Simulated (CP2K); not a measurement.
# A workflow on C2H7N (ethanamine)

Wanted: a structure relaxation (PM6), then a short trajectory (PM6) of C2H7N (ethanamine). 

Program for the calculation: CP2K 2026.2.

3 further runs of the same task are left out: 3 set aside as unsound or not needed.

**The experiment to reproduce.**

From CRC Handbook of Chemistry and Physics, for the gas at 298.15 K: heat of formation -11.4 kcal/mol.

The runs below are set against these values where they give the same quantity.

### 1 The structure to begin with

C2H7N has 10 atoms, charge 0, and is taken as a singlet. SMILES: `CCN`. The coordinates come from a PBE0-D4/def2-TZVP relaxation. This is one conformer, not always the lowest. The run starts from this shape.

Bond lengths: C1–C2 1.521 Å, C2–N3 1.454 Å, C1–H4 1.094 Å, C1–H5 1.094 Å, C1–H6 1.094 Å, C2–H7 1.095 Å, C2–H8 1.095 Å, N3–H9 1.013 Å, N3–H10 1.013 Å. Some angles: C1–C2–N3 115.8°, C1–C2–H7 109.6°, C1–C2–H8 109.6°, N3–C2–H7 107.7°, N3–C2–H8 107.7°, C2–C1–H4 111.5°, C2–C1–H5 110.9°, C2–C1–H6 110.9°, C2–N3–H9 110.3°, C2–N3–H10 110.3°.

### 2 A structure relaxation at PM6 (run 1)

File mol.inp:

```
&FORCE_EVAL
  METHOD QS
  &DFT
    &QS
      METHOD PM6
      EPS_DEFAULT 1.0E-10
      &SE
        &COULOMB
          CUTOFF [angstrom] 50
          RC_RANGE [angstrom] 0
        &END COULOMB
        &EXCHANGE
          CUTOFF [angstrom] 50
          RC_RANGE [angstrom] 0
        &END EXCHANGE
      &END SE
    &END QS
    &POISSON
      PERIODIC NONE
      POISSON_SOLVER ANALYTIC
    &END POISSON
    &SCF
      SCF_GUESS ATOMIC
      EPS_SCF 1.0E-07
      MAX_SCF 150
      ADDED_MOS 2
      &DIAGONALIZATION
        ALGORITHM STANDARD
      &END DIAGONALIZATION
      &MIXING
        METHOD DIRECT_P_MIXING
        ALPHA 0.4
      &END MIXING
    &END SCF
    &PRINT
      &MOMENTS
        PERIODIC F
        REFERENCE COM
        MAX_MOMENT 1
      &END MOMENTS
      &MULLIKEN OFF
      &END MULLIKEN
      &HIRSHFELD OFF
      &END HIRSHFELD
    &END PRINT
  &END DFT
  &SUBSYS
    &CELL
      ABC 11.4 10.6 10.8
      PERIODIC NONE
    &END CELL
    &COORD
      C     -0.786000     0.493000    -0.521100
      C      0.079100    -0.652700    -0.018000
      N      1.196800    -0.274900     0.831400
      H     -1.603400     0.130900    -1.151600
      H     -0.194800     1.198600    -1.112400
      H     -1.227000     1.045500     0.313900
      H      0.480900    -1.211500    -0.869300
      H     -0.539300    -1.362800     0.540400
      H      0.864200     0.221000     1.650200
      H      1.812700     0.361800     0.339500
    &END COORD
    &TOPOLOGY
      &CENTER_COORDINATES
      &END CENTER_COORDINATES
    &END TOPOLOGY
  &END SUBSYS
&END FORCE_EVAL

&MOTION
  &GEO_OPT
    OPTIMIZER LBFGS
    MAX_ITER 100
    MAX_FORCE 4.5E-04
    RMS_FORCE 3.0E-04
  &END GEO_OPT
  &PRINT
    &TRAJECTORY
      &EACH
        GEO_OPT 1
      &END EACH
    &END TRAJECTORY
    &FORCES ON
      &EACH
        GEO_OPT 1
      &END EACH
    &END FORCES
    &RESTART OFF
    &END RESTART
    &RESTART_HISTORY OFF
    &END RESTART_HISTORY
  &END PRINT
&END MOTION

&GLOBAL
  PROJECT_NAME mol
  RUN_TYPE GEO_OPT
  PRINT_LEVEL LOW
&END GLOBAL
```

Launch:

```
$ OMP_NUM_THREADS=1 cp2k.psmp -i mol.inp > mol.out 2>&1
```

Output (excerpt; [...] marks lines left out):

```text
CP2K| version string:                                       CP2K version 2026.2
[...]
 GLOBAL| Method name                                                        CP2K
[...]
 GLOBAL| Run type                                                        GEO_OPT
[...]
                             - Atoms:                                         10
[...]
                             - Spherical basis functions:                     19
[...]
 Number of electrons:                                                         20
[...]
     1 P_Mix/Diag. 0.40E+00    0.0     0.66009061       -13.0446252233 -1.30E+01
[...]
  *** SCF run converged in    17 steps ***
[...]
 ENERGY| Total FORCE_EVAL ( QS ) energy [hartree]            -19.111800349907259
[...]
 OPT| Step number                                                              1
[...]
 OPT| Total energy [hartree]                                      -19.1128372850
[...]
 OPT| Step number                                                              6
[...]
 OPT| Total energy [hartree]                                      -19.1134561126
[...]
 OPT| Step number                                                              7
[...]
 OPT| Total energy [hartree]                                      -19.1134603902
[...]
 ***                    GEOMETRY OPTIMIZATION COMPLETED                      ***
[...]
    14 DIIS/Diag.  0.23E-07    0.0     0.00000002       -19.1134603902  7.11E-15
  *** SCF run converged in    14 steps ***
  Core-core repulsion energy [eV]:                           1165.94754200996726
  Core Hamiltonian energy [eV]:                              -829.86433940923803
  Two-electron integral energy [eV]:                        -1712.37382021224244
  Electronic energy [eV]:                                   -1686.05124951535936
  Total energy [eV]:                                         -520.10370750539187
  Atomic reference energy [eV]:                               519.61993092399803
  Heat of formation [kcal/mol]:                               -11.15615387908669
[...]
 SE_DIPOLE| Moment [Debye]          1.17485900      -1.54762470       0.68394349
 SE_DIPOLE| Derivative [a.u.]       0.00000000       0.00000000       0.00000000
 ENERGY| Total FORCE_EVAL ( QS ) energy [hartree]            -19.113460390221146
[...]
```

It took 0.44 s on 1 thread of Arm Neoverse V1, shared host.

Step by step:

```
step  energy from the first frame kept (eV)  largest force (eV/Å)
   1                                 0.0000                0.6667
   2                                -0.0102                0.2129
   3                                -0.0148                0.1075
   4                                -0.0160                0.0543
   5                                -0.0167                0.0488
   6                                -0.0168                0.0782
   7                                -0.0170                0.0182
   8                                -0.0170                0.0182
```

After the run. Bond lengths: C1–C2 1.531 Å, C2–N3 1.487 Å, C1–H4 1.096 Å, C1–H5 1.095 Å, C1–H6 1.095 Å, C2–H7 1.113 Å, C2–H8 1.113 Å, N3–H9 1.015 Å, N3–H10 1.015 Å. Some angles: C1–C2–N3 114.3°, C1–C2–H7 110.0°, C1–C2–H8 110.0°, N3–C2–H7 107.9°, N3–C2–H8 107.9°, C2–C1–H4 111.1°, C2–C1–H5 111.9°, C2–C1–H6 111.9°, C2–N3–H9 110.7°, C2–N3–H10 110.7°.

### 3 A short trajectory at PM6 (LANGEVIN dynamics) (run 2)

File job.inp:

```
&FORCE_EVAL
    METHOD Quickstep
    &DFT
        ! Quickstep
        &QS
            METHOD PM6
            EPS_DEFAULT 1.0E-10
            &SE
                &COULOMB
                    CUTOFF [angstrom] 50
                    RC_RANGE [angstrom] 0
                &END COULOMB
                &EXCHANGE
                    CUTOFF [angstrom] 50
                    RC_RANGE [angstrom] 0
                &END EXCHANGE
            &END SE
        &END QS
        ! no periodic images
        &POISSON
            PERIODIC NONE
            POISSON_SOLVER ANALYTIC
        &END POISSON
        ! SCF settings
        &SCF
            SCF_GUESS ATOMIC
            EPS_SCF 1.0E-07
            MAX_SCF 150
            ADDED_MOS 2
            &DIAGONALIZATION
                ALGORITHM STANDARD
            &END DIAGONALIZATION
            &MIXING
                METHOD DIRECT_P_MIXING
                ALPHA 0.4
            &END MIXING
        &END SCF
        &PRINT
            &MOMENTS
                PERIODIC F
                REFERENCE COM
                MAX_MOMENT 1
            &END MOMENTS
            &MULLIKEN OFF
            &END MULLIKEN
            &HIRSHFELD OFF
            &END HIRSHFELD
        &END PRINT
    &END DFT
    &SUBSYS
        ! vacuum box
        &CELL
            ABC 11.4 10.6 10.8
            PERIODIC NONE
        &END CELL
        &COORD
            C      4.808798     5.879911     4.629700
            C      5.667702     4.713767     5.126149
            N      6.806249     5.116758     5.993391
            H      3.987615     5.523977     3.997176
            H      5.390536     6.590281     4.032316
            H      4.358516     6.437224     5.458289
            H      6.079751     4.147948     4.260627
            H      5.039861     3.993735     5.697494
            H      6.473201     5.612530     6.814675
            H      7.424470     5.753769     5.500183
        &END COORD
        &TOPOLOGY
            &CENTER_COORDINATES
            &END CENTER_COORDINATES
        &END TOPOLOGY
    &END SUBSYS
&END FORCE_EVAL

! ionic moves
&MOTION
    &MD
        ENSEMBLE LANGEVIN
        STEPS 80
        TIMESTEP 0.5
        TEMPERATURE 100
        &LANGEVIN
            GAMMA 0.01
        &END LANGEVIN
    &END MD
    ! extra output
    &PRINT
        &TRAJECTORY
            &EACH
                MD 1
            &END EACH
        &END TRAJECTORY
        &FORCES ON
            &EACH
                MD 1
            &END EACH
        &END FORCES
        &RESTART OFF
        &END RESTART
        &RESTART_HISTORY OFF
        &END RESTART_HISTORY
    &END PRINT
&END MOTION

&GLOBAL
    PROJECT_NAME job
    RUN_TYPE MD
    PRINT_LEVEL LOW
    SEED 8743
&END GLOBAL
```

Launch:

```
$ OMP_NUM_THREADS=1 cp2k.psmp job.inp > job.out
```

Output (excerpt; [...] marks lines left out):

```text
CP2K| version string:                                       CP2K version 2026.2
[...]
 GLOBAL| Method name                                                        CP2K
[...]
 GLOBAL| Run type                                                             MD
[...]
                             - Atoms:                                         10
[...]
                             - Spherical basis functions:                     19
[...]
 Number of electrons:                                                         20
[...]
     1 P_Mix/Diag. 0.40E+00    0.0     0.65932142       -13.0972415814 -1.31E+01
[...]
  *** SCF run converged in    19 steps ***
[...]
 ENERGY| Total FORCE_EVAL ( QS ) energy [hartree]            -19.113460390690822
[...]
 MD| Step number                                                               1
[...]
    14 DIIS/Diag.  0.22E-07    0.0     0.00000003       -19.1110744471 -3.20E-14
  *** SCF run converged in    14 steps ***
  Core-core repulsion energy [eV]:                           1162.67954511706580
  Core Hamiltonian energy [eV]:                              -829.19281345662603
  Two-electron integral energy [eV]:                        -1707.05102870121459
  Electronic energy [eV]:                                   -1682.71832780723321
  Total energy [eV]:                                         -520.03878269016764
  Atomic reference energy [eV]:                               519.61993092399803
  Heat of formation [kcal/mol]:                                -9.65895195350657
[...]
 SE_DIPOLE| Moment [Debye]          1.41517577      -1.63334998       0.44604362
 SE_DIPOLE| Derivative [a.u.]       0.00013345       0.00001530       0.00005913
 ENERGY| Total FORCE_EVAL ( QS ) energy [hartree]            -19.111074447059792
[...]
 MD| Temperature [K]                              81.426399            72.246097
[...]
```

Run time: 1.9 s. Hardware: 1 thread of Arm Neoverse V1, shared host.

Step by step:

```
step  potential energy change (eV)  largest force (eV/Å)  temperature (K)
   0                        0.0000                0.0182              100
   4                        0.0391                0.6775               67
   8                        0.0765                1.0041               38
  12                        0.0762                1.0499               51
  16                        0.0918                1.3073               35
  20                        0.0701                1.4277               67
  24                        0.0271                0.7354              104
  28                        0.0531                1.1248               85
  32                        0.0752                1.4197               62
  36                        0.0675                1.0825               71
  40                        0.0889                1.1246               53
  44                        0.0872                1.0960               49
  48                        0.0454                0.8277               93
  52                        0.0511                1.0314               89
  56                        0.0543                1.1431               81
  60                        0.0459                0.7754               90
  64                        0.0748                1.2862               68
  68                        0.0955                1.8237               54
  72                        0.0619                1.1564               89
  76                        0.0498                0.9290              104
  80                        0.0649                1.4110               81
```

### 4 Summary of results

| quantity | value |
| --- | --- |
| run 1, PM6: total energy at the end | -19.11346 Eh |
| run 1, PM6: dipole moment | 2.06 D |
| run 1, PM6: heat of formation | -11.2 kcal/mol |
| run 2, PM6: potential energy of the last frame | -19.11107 Eh |

The optimisation (run 1, PM6) took 7 steps. At PM6: The measured heat of formation at 298 K is -11.4 kcal/mol (CRC Handbook of Chemistry and Physics); the method is off by +0.2 kcal/mol. The run spans only 40 fs, so it is not equilibrated: the temperature averages 77 K over its second half, against 100 K at the start.
